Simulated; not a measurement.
**SiCO (singlet): one geometry, many settings at a displaced geometry (v2)**

What do other methods and options give for SiCO (singlet) at this geometry, and how long do they take?

Program: an electronic-structure code, Gaussian basis. Level of theory: the settings change from run to run. These are calculated values, not measurements.

14 further runs of the same task are left out: 8 that didn't finish, 6 set aside as unsound or not needed.

## 1. What is computed

The geometry is a PBE0/def2-TZVP stationary point (not a proven minimum) with its atoms shifted at random (size 0.100 Å).

3 atoms, charge 0, spin multiplicity 1.

Atoms are counted from 1 here; the program's logs count them from 0.

Bond lengths: C1–Si2 1.850 Å, Si2–O3 1.509 Å. Angles: C1–Si2–O3 171.8°.

## 2. NEVPT2(10,6)/cc-pVDZ

Contents of in.yaml:

```yaml
crystal:
  periodic: [false, false, false]
  atoms:
    - {symbol: C, position_ang: [0.084376, 0.005225, -1.730736]}
    - {symbol: Si, position_ang: [-0.080498, 0.013599, 0.112258]}
    - {symbol: O, position_ang: [-0.003878, -0.018825, 1.618478]}
basis:
  gaussian: {orbitals: cc-pVDZ}
correlation: {method: sc_nevpt2, electrons: outside_noble_gas, active_space: {window: {electrons: 10, orbitals: 6}}}
output: {forces: true}
```

On the command line:

```
> dft run in.yaml --threads 1 --pin off --events-out ev --progress --plain --max-ram 2393MiB
```

Standard output, shortened:

```text
Functional definition: HF
  name "HF"
  cite "Fock, Z. Phys. 61, 126 (1930) doi:10.1007/BF01340294"
  parent pbe
[...]
447 factors; integrals over basis functions are off by at most 7.5e-4 eV
[...]
mean field -10923.13723954 eV, -401.4178895849 hartree, gradient 1.8e-6 eV, S^2 0.000000; 10 other end points of the search recorded, 0 dependent functions left out; unrestricted orbitals would lower it
reference -10923.13723954 eV, -401.4178895849 hartree; 14, 14 occupied and 32, 32 virtual orbitals, 447 factors
state -10923.91623027 eV, -401.4465169662 hartree
state -10923.91623027 eV, -401.4465169662 hartree; corrected -10932.78553494 eV, -401.7724579007 hartree
state -10923.65837793 eV, -401.4370410673 hartree
state -10923.65837793 eV, -401.4370410673 hartree; corrected -10932.76399911 eV, -401.7716664737 hartree
state -10923.91623027 eV, -401.4465169662 hartree; corrected -10932.78553494 eV, -401.7724579007 hartree
WARN: 1 active orbitals are nearly empty or full. The corrections depend on them more than the energy does, and are more stable in an active space without them
[...]
WARN: the results are in doubt because close orbitals or states may skew the forces
Total energy: -10932.78553494 eV, -401.7724579007 hartree
Atom 0 at     0.084376     0.005225    -1.730736 Å, force     0.056871    -0.006859    -0.306950 eV/Å
Atom 1 at    -0.080498     0.013599     0.112258 Å, force    -0.241200     0.076319    -2.609172 eV/Å
Atom 2 at    -0.003878    -0.018825     1.618478 Å, force     0.184328    -0.069460     2.916122 eV/Å
Dipole moment:     0.002465     0.000557    -0.084029 e Å
In doubt: close orbitals or states may skew the forces
```

Wall time 4 s (1 thread of Arm Neoverse V1, shared host).

From the report: 36 determinants; active occupations 2.00, 2.00, 2.00, 2.00, 1.91, 0.10. Mind the lines of doubt at the end of the log.

## 3. CCSD(T) on RHF/cc-pVDZ

Changes to in.yaml since step 2:

```diff
@@ -8,3 +8,4 @@
   gaussian: {orbitals: cc-pVDZ}
-correlation: {method: sc_nevpt2, electrons: outside_noble_gas, active_space: {window: {electrons: 10, orbitals: 6}}}
-output: {forces: true}
+magnetization: {spin_polarized: false}
+correlation: {method: ccsd_t, electrons: valence, diis_vectors: 1}
+accuracy: high
```

The command is unchanged.

Standard output, shortened:

```text
Functional definition: HF
  name "HF"
  cite "Fock, Z. Phys. 61, 126 (1930) doi:10.1007/BF01340294"
  parent pbe
[...]
897 factors; integrals over basis functions are off by at most 3.5e-9 eV
[...]
mean field -10923.13735107 eV, -401.4178936836 hartree, gradient 2.3e-8 eV, S^2 0.000000; 10 other end points of the search recorded, 0 dependent functions left out; unrestricted orbitals would lower it
[...]
determinant -10923.13735107 eV, -401.4178936836 hartree, with singles and doubles -10934.02144643 eV, -401.8178768103 hartree
determinant -10923.13254428 eV, -401.4177170371 hartree, with singles and doubles -10934.02163524 eV, -401.8178837492 hartree
determinant -10923.13735107 eV, -401.4178936836 hartree, with singles and doubles -10934.03036839 eV, -401.8182046865 hartree
determinant -10923.13254428 eV, -401.4177170371 hartree, with singles and doubles -10934.03038007 eV, -401.8182051154 hartree
unrestricted determinant -10924.40059465 eV, -401.4643170285 hartree, S^2 1.0144
7 core orbitals not correlated: weight in the atoms' cores, before any rotation towards them, 1.000 or more for the frozen orbitals, at most 0.000 for the correlated occupied ones
reference -10923.13254428 eV, -401.4177170371 hartree; 7, 7 occupied and 32, 32 virtual orbitals, 897 factors
second order -10.27638380 eV of doubles, -0.00000000 eV of singles
cycle   1  -10.89783142 eV  change    4.4e-6 eV  update   2.9e-6
[...]
cycle  44  -10.89783344 eV  change   8.1e-10 eV  update   1.5e-9
perturbative correction -0.55380499 eV, -0.0203519581 hartree
Total energy: -10934.58418271 eV, -401.8385569873 hartree
```

It took 6.5 s on 1 thread of Arm Neoverse V1, shared host.

From the report: correlation -11.4516 eV; T1 0.035; largest double amplitude 0.10.

## 4. HF/STO-3G

Contents of in.yaml:

```yaml
crystal:
  periodic: [false, false, false]
  atoms:
    - {symbol: C, position_ang: [0.084376, 0.005225, -1.730736]}
    - {symbol: Si, position_ang: [-0.080498, 0.013599, 0.112258]}
    - {symbol: O, position_ang: [-0.003878, -0.018825, 1.618478]}
basis:
  gaussian: {orbitals: STO-3G}
magnetization: {spin_polarized: true, initial_magnetization: 0}
hamiltonian: {xc: hf}
output: {orbitals: {seedname: orbitals}}
```

Launched as before.

Standard output, shortened:

```text
Functional definition: HF
  name "HF"
  cite "Fock, Z. Phys. 61, 126 (1930) doi:10.1007/BF01340294"
  parent pbe
[...]
230 factors; integrals over basis functions are off by at most 3.1e-5 eV
[...]
mean field -10790.99125299 eV, -396.5616141507 hartree, gradient 7.4e-6 eV, S^2 1.417212; 16 other end points of the search recorded, 0 dependent functions left out
reference -10790.99125299 eV, -396.5616141507 hartree; 14, 14 occupied and 5, 5 virtual orbitals, 230 factors
Total energy: -10790.99125299 eV, -396.5616141507 hartree
```

Run time: 1.1 s. Hardware: 1 thread of Arm Neoverse V1, shared host.

From the report: ⟨S²⟩ of the determinant 1.417 (pure singlet: 0.00). The determinant is far from a pure spin state, so its energy mixes those of several spin states (harmless only where they are near-degenerate, as at dissociation).

## 5. CCSD on UHF/cc-pVDZ

Changes to in.yaml since step 4:

```diff
@@ -7,5 +7,5 @@
 basis:
-  gaussian: {orbitals: STO-3G}
+  gaussian: {orbitals: cc-pVDZ}
 magnetization: {spin_polarized: true, initial_magnetization: 0}
-hamiltonian: {xc: hf}
-output: {orbitals: {seedname: orbitals}}
+correlation: {method: ccsd, electrons: outside_noble_gas}
+scf: {lower_state_search: full}
```

Launched as before.

Standard output, shortened:

```text
Functional definition: HF
  name "HF"
  cite "Fock, Z. Phys. 61, 126 (1930) doi:10.1007/BF01340294"
  parent pbe
[...]
447 factors; integrals over basis functions are off by at most 7.5e-4 eV
[...]
mean field -10924.40047940 eV, -401.4643127934 hartree, gradient 1.2e-10 eV, S^2 1.014402; 32 other end points of the search recorded, 0 dependent functions left out
determinant -10924.40047940 eV, -401.4643127934 hartree, with singles and doubles -10934.73876861 eV, -401.8442379142 hartree
determinant -10924.40002411 eV, -401.4642960619 hartree, with singles and doubles -10934.73890210 eV, -401.8442428201 hartree
determinant -10923.35123981 eV, -401.4257539494 hartree, with singles and doubles -10933.85313012 eV, -401.8116912999 hartree
determinant -10923.15068802 eV, -401.4183838073 hartree, with singles and doubles -10933.98430102 eV, -401.8165117418 hartree
[...]
determinant -10921.60364017 eV, -401.3615308475 hartree, with singles and doubles -10931.40942429 eV, -401.7218867672 hartree
determinant -10924.40047940 eV, -401.4643127934 hartree, with singles and doubles -10934.77170752 eV, -401.8454483968 hartree
determinant -10924.40002411 eV, -401.4642960619 hartree, with singles and doubles -10934.77171669 eV, -401.8454487337 hartree
7 core orbitals not correlated: weight in the atoms' cores, before any rotation towards them, 1.000 or more for the frozen orbitals, at most 0.000 for the correlated occupied ones
reference -10924.40047940 eV, -401.4643127934 hartree; 7, 7 occupied and 32, 32 virtual orbitals, 447 factors
second order -9.79065935 eV of doubles, -0.00000000 eV of singles
cycle   1  -10.37122503 eV  change    3.1e-6 eV  update   5.8e-6
WARN: the results are in doubt because among natural orbitals full CI differs from the method by +0.724 eV
Total energy: -10934.77170444 eV, -401.8454482835 hartree
In doubt: among natural orbitals full CI differs from the method by +0.724 eV
```

Wall time 31 s (1 thread of Arm Neoverse V1, shared host).

From the report: ⟨S²⟩ of the determinant 1.014 (pure singlet: 0.00); correlation -10.3712 eV; T1 0.034; largest double amplitude 0.11. The determinant is far from a pure spin state, so its energy mixes those of several spin states (harmless only where they are near-degenerate, as at dissociation). Mind the lines of doubt at the end of the log.

## 6. The runs in one table

 † marks a result that the program doubts.

| level | correlated | functions | energy (eV) | time |
| --- | --- | --- | --- | --- |
| NEVPT2(10,6)/cc-pVDZ † | outside noble gas | 46 | -10932.7855 | 4 s |
| CCSD(T) on RHF/cc-pVDZ | valence | 46 | -10934.5842 | 6.5 s |
| HF/STO-3G |  | 19 | -10790.9913 | 1.1 s |
| CCSD on UHF/cc-pVDZ † | outside noble gas | 46 | -10934.7717 | 31 s |

## 7. Results

| quantity | value |
| --- | --- |
| runs | 4 |
| quickest | HF/STO-3G, 1.1 s |
| slowest | CCSD on UHF/cc-pVDZ †, 31 s |

What this shows: Total energies in different bases, with other cores or another treatment of relativity can't be set against each other. CCSD on UHF/cc-pVDZ † took 30 times as long as HF/STO-3G; the jobs differ in more than the method.
